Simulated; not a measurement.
LiBr (rock salt, Fm-3m), the unnamed program at the PBE level (PAW), all energies at zero smearing, with the estimated change up to a 700 eV cutoff added, with one set of potentials and settings (totals compare only within such a set). Cell of 2 atoms (1 Li, 1 Br): -2990.960 eV.

| element | reference phase | E (eV/atom) |
|---|---|---|
| Li | Fm-3m, 1 atoms in the cell | -204.6902 |
| Br | Cmce, 4 atoms in the cell | -2783.1821 |

Formation energy per atom, worked out: (-2990.960 − 1×(-204.6902) − 1×(-2783.1821))/2 = -1.544 eV/atom (-149 kJ per mol of atoms), at 0 K, without zero-point energy or fitted corrections.

Measured, for comparison: ΔH_f (eV/atom) -1.82 [room temperature; 298 K; as given in Amanda Wang, Ryan Kingsbury, Matthew McDermott et al., Scientific Reports (2021), doi:10.1038/s41598-021-94550-5] against -1.54. The calculation is for a static lattice.

The PBE relaxation kept the symmetry of its start; phonons on a q-mesh show no instability. The references are the lowest solids computed at this level, not always the standard phases.

Potentials: the later of the program's two PAW sets.
